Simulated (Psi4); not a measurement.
# C3H8 (propane): B3LYP/def2-SVP

Aim: the vertical ionisation energy of C3H8 (propane) at B3LYP/def2-SVP, from 2 runs. The job is set up through a Python script.

Program for the calculation: Psi4 1.11.

**The experiment to reproduce.**

From NIST CCCBDB, for the gas: dipole moment 0.08 D.

The runs below are set against these values where they give the same quantity.

## 1. Starting point

C3H8: 11 atoms, total charge 0, spin state singlet. SMILES: `CCC`. Geometry: relaxed at PBE0-D4/def2-TZVP.

Bond lengths: C1–C2 1.519 Å, C2–C3 1.519 Å, C1–H4 1.094 Å, C1–H5 1.094 Å, C1–H6 1.093 Å, C2–H7 1.095 Å, C2–H8 1.095 Å, C3–H9 1.093 Å, C3–H10 1.094 Å, C3–H11 1.094 Å. Some angles: C1–C2–C3 112.7°, C1–C2–H7 109.5°, C1–C2–H8 109.5°, C3–C2–H7 109.5°, C3–C2–H8 109.5°, C2–C1–H4 111.1°, C2–C1–H5 111.1°, C2–C1–H6 111.7°, C2–C3–H9 111.7°, C2–C3–H10 111.0°.

## 2. A single-point energy at B3LYP/def2-SVP

calc.py reads:

```python
import psi4

psi4.set_memory(1600000000)
psi4.set_num_threads(1)
psi4.core.set_output_file('psi4.out', False)

molecule = psi4.geometry("""
0 1
C     -0.832500     0.724300    -0.658500
C     -0.124000     0.185100     0.572600
C      0.924300    -0.861400     0.234500
H     -1.340400    -0.077400    -1.202300
H     -0.122300     1.189000    -1.348600
H     -1.581700     1.475200    -0.396800
H      0.347000     1.012100     1.114700
H     -0.861000    -0.244700     1.259400
H      1.423000    -1.237800     1.130800
H      1.692700    -0.448800    -0.425700
H      0.475000    -1.715700    -0.280200
symmetry c1
""")

psi4.set_options({
    'basis': 'def2-SVP',
    'puream': True,
    'e_convergence': 1e-09,
    'd_convergence': 1e-08,
    'scf_type': 'pk',
    'dft_radial_points': 99,
    'dft_spherical_points': 590,
})

e_tot, wfn = psi4.energy('b3lyp', molecule=molecule, return_wfn=True)
psi4.oeprop(wfn, 'MAYER_INDICES', 'DIPOLE', 'LOWDIN_CHARGES', title='B3LYP')
print(f'total energy {e_tot:.8f} hartree = {e_tot * 27.211386:.5f} eV')
```

Command:

```sh
python calc.py
```

psi4.out:

```text
[...]
  Running in c1 symmetry.
[...]
  Nuclear repulsion =   82.789000547304880
[...]
  Multiplicity = 1
[...]
  Nalpha       = 13
  Nbeta        = 13
[...]
    Number of basis functions: 82
[...]
   @RKS iter   1:  -118.65710805961893   -1.54512e-01   1.02861e-02 DIIS/ADIIS
[...]
   @RKS iter   9:  -119.05665640219979   -5.15001e-11   7.75421e-09 DIIS
[...]
    Orbital Energies [Eh]
    ---------------------
    Doubly Occupied:
       1A    -10.178084     2A    -10.172406     3A    -10.172385
       4A     -0.774918     5A     -0.673273     6A     -0.577565
       7A     -0.457077     8A     -0.437327     9A     -0.398968
      10A     -0.379541    11A     -0.339502    12A     -0.337332
      13A     -0.326463
[...]
  @RKS Final Energy:  -119.05665640219979
   => Energetics <=
    Nuclear Repulsion Energy =             82.7890005473048802
    One-Electron Energy =                -322.0352730115895952
    Two-Electron Energy =                 135.7778501391906900
    DFT Exchange-Correlation Energy =     -15.5882340771057706
    Empirical Dispersion Energy =           0.0000000000000000
    VV10 Nonlocal Energy =                  0.0000000000000000
    Total Energy =                       -119.0566564021997920
[...]
 Multipole Moments:
 ------------------------------------------------------------------------------------
     Multipole            Electronic (a.u.)      Nuclear  (a.u.)        Total (a.u.)
 ------------------------------------------------------------------------------------
 L = 1.  Multiply by 2.5417464519 to convert [e a0] to [Debye]
 Dipole X            :         -0.0951663            0.0905075           -0.0046588
 Dipole Y            :          0.1418055           -0.1348804            0.0069251
 Dipole Z            :          0.4387545           -0.4174067            0.0213477
 Magnitude           :                                                    0.0229213
[...]
```

The script printed:

```text
total energy -119.05665640 hartree = -3239.69663 eV
```

It took 23 s on 1 thread of Intel Xeon at 2.70GHz, shared host; peak memory 0.99 GiB.

## 3. The doublet cation: energy and gradient at UB3LYP/def2-SVP

c3h8.xyz reads:

```xyz
11
C3H8
C     -0.832500     0.724300    -0.658500
C     -0.124000     0.185100     0.572600
C      0.924300    -0.861400     0.234500
H     -1.340400    -0.077400    -1.202300
H     -0.122300     1.189000    -1.348600
H     -1.581700     1.475200    -0.396800
H      0.347000     1.012100     1.114700
H     -0.861000    -0.244700     1.259400
H      1.423000    -1.237800     1.130800
H      1.692700    -0.448800    -0.425700
H      0.475000    -1.715700    -0.280200
```

run.py reads:

```python
import psi4

psi4.set_memory(1600000000)
psi4.set_num_threads(1)
psi4.set_output_file('output.dat', False)

with open('c3h8.xyz') as f:
    atoms = ''.join(f.readlines()[2:])
mol = psi4.geometry('1 2\n' + atoms + 'symmetry c1\nno_reorient\nno_com')

psi4.set_options({
    'basis': 'def2-SVP',
    'reference': 'uks',
    'puream': True,
    'e_convergence': 1e-09,
    'd_convergence': 1e-08,
    'scf_type': 'pk',
    'dft_radial_points': 99,
    'dft_spherical_points': 590,
    'maxiter': 100,
})

E, wfn = psi4.gradient("b3lyp", molecule=mol, return_wfn=True)
psi4.oeprop(wfn, "MAYER_INDICES", "DIPOLE", "MULLIKEN_CHARGES", title="B3LYP")
print('gradient / Eh bohr^-1')
print(E.np.round(6))
print(f'energy = {wfn.energy():.10f} Eh')
for k, v in sorted(psi4.core.scalar_variables().items()):
    print(f'{k:45s} {v:18.10f}')
```

Command:

```sh
python run.py
```

output.dat:

```text
[...]
  Running in c1 symmetry.
[...]
  Nuclear repulsion =   82.789000547304880
[...]
  Multiplicity = 2
[...]
  Nalpha       = 13
  Nbeta        = 12
[...]
    Number of basis functions: 82
[...]
   @UKS iter   1:  -118.40062124747755    1.01975e-01   8.01937e-03 DIIS/ADIIS
[...]
   @UKS iter  14:  -118.63475069115067   -1.04876e-11   9.23319e-09 DIIS
[...]
   @S^2 Observed:                7.528407065E-01
[...]
  @UKS Final Energy:  -118.63475069115067
   => Energetics <=
    Nuclear Repulsion Energy =             82.7890005473048802
    One-Electron Energy =                -315.3146908049440640
    Two-Electron Energy =                 129.1856709036527775
    DFT Exchange-Correlation Energy =     -15.2947313371642686
    Empirical Dispersion Energy =           0.0000000000000000
    VV10 Nonlocal Energy =                  0.0000000000000000
    Total Energy =                       -118.6347506911506713
[...]
  -Total Gradient:
     Atom            X                  Y                   Z
    ------   -----------------  -----------------  -----------------
       1        0.004003512191    -0.010314872525    -0.055364602538
       2       -0.022406688719     0.033394135137     0.103319951275
       3        0.018379952352    -0.023144154900    -0.048096997892
       4        0.002408903898     0.011907739257     0.017086679233
       5       -0.009726091115    -0.000690837968     0.018508603142
       6        0.003503629506    -0.003456181421    -0.000976213353
       7       -0.001969538462    -0.020077001142    -0.031800091603
       8        0.016228408166    -0.001174447094    -0.033982167703
       9       -0.002411921385     0.001846765067    -0.003953962408
      10       -0.010060207954    -0.000428370267     0.018354976302
      11        0.002050008459     0.012137274852     0.016903975685
[...]
 Multipole Moments:
 ------------------------------------------------------------------------------------
     Multipole            Electronic (a.u.)      Nuclear  (a.u.)        Total (a.u.)
 ------------------------------------------------------------------------------------
 L = 1.  Multiply by 2.5417464519 to convert [e a0] to [Debye]
 Dipole X            :          0.2644950           -0.3040569           -0.0395619
 Dipole Y            :         -0.3942365            0.4533453            0.0591088
 Dipole Z            :         -1.2205295            1.4038775            0.1833480
 Magnitude           :                                                    0.1966608
[...]
```

Standard output:

```text
gradient / Eh bohr^-1
[[ 0.004004 -0.010315 -0.055365]
 [-0.022407  0.033394  0.10332 ]
 [ 0.01838  -0.023144 -0.048097]
 [ 0.002409  0.011908  0.017087]
 [-0.009726 -0.000691  0.018509]
 [ 0.003504 -0.003456 -0.000976]
 [-0.00197  -0.020077 -0.0318  ]
 [ 0.016228 -0.001174 -0.033982]
 [-0.002412  0.001847 -0.003954]
 [-0.01006  -0.000428  0.018355]
 [ 0.00205   0.012137  0.016904]]
energy = -118.6347506912 Eh
CURRENT ENERGY                                   -118.6347506912
CURRENT REFERENCE ENERGY                         -118.6347506912
DD SOLVATION ENERGY                                 0.0000000000
DFT FUNCTIONAL TOTAL ENERGY                      -118.6347506912
DFT TOTAL ENERGY                                 -118.6347506912
DFT VV10 ENERGY                                     0.0000000000
DFT XC ENERGY                                     -15.2947313372
GRID ELECTRONS ALPHA                               12.9999997492
GRID ELECTRONS BETA                                11.9999999821
GRID ELECTRONS TOTAL                               24.9999997313
NUCLEAR REPULSION ENERGY                           82.7890005473
ONE-ELECTRON ENERGY                              -315.3146908049
PCM POLARIZATION ENERGY                             0.0000000000
PE ENERGY                                           0.0000000000
SCF ITERATION ENERGY                             -118.6347506912
SCF ITERATIONS                                     14.0000000000
SCF TOTAL ENERGY                                 -118.6347506912
TWO-ELECTRON ENERGY                               129.1856709037
XC GRID RADIAL POINTS                              99.0000000000
XC GRID SPHERICAL POINTS                          590.0000000000
XC GRID TOTAL POINTS                           604387.0000000000
```

Run time: 67 s. Hardware: 1 thread of Intel Xeon at 2.70GHz, shared host; peak memory 1 GiB.

## 4. Summary of results

At B3LYP/def2-SVP:

| quantity | value |
| --- | --- |
| singlet C3H8: total energy | -119.05666 Eh |
| singlet C3H8: dipole moment | 0.06 D |
| singlet C3H8: HOMO energy | -8.88 eV |
| singlet C3H8: LUMO energy | 1.59 eV |
| singlet C3H8: HOMO–LUMO gap | 10.47 eV |
| doublet cation: total energy | -118.63475 Eh |
| doublet cation: HOMO energy (highest over α and β) | -15.82 eV |
| doublet cation: LUMO energy (lowest over α and β) | -14.08 eV |
| doublet cation: ⟨S²⟩ | 0.753 |
| doublet cation: largest force on an atom | 5.701 eV/Å |
| vertical ionisation energy (to the doublet cation) | 11.481 eV |

The vertical ionisation energy comes to 11.48 eV (265 kcal/mol). The negative HOMO energy of the first species, 8.88 eV, lies 2.60 eV below that difference. At B3LYP/def2-SVP: The measured dipole moment is 0.08 D (NIST CCCBDB); the computed value is 0.02 D (27 %) too low. Mulliken charges (doublet cation) run from -0.11 on C2 to +0.20 on H8.
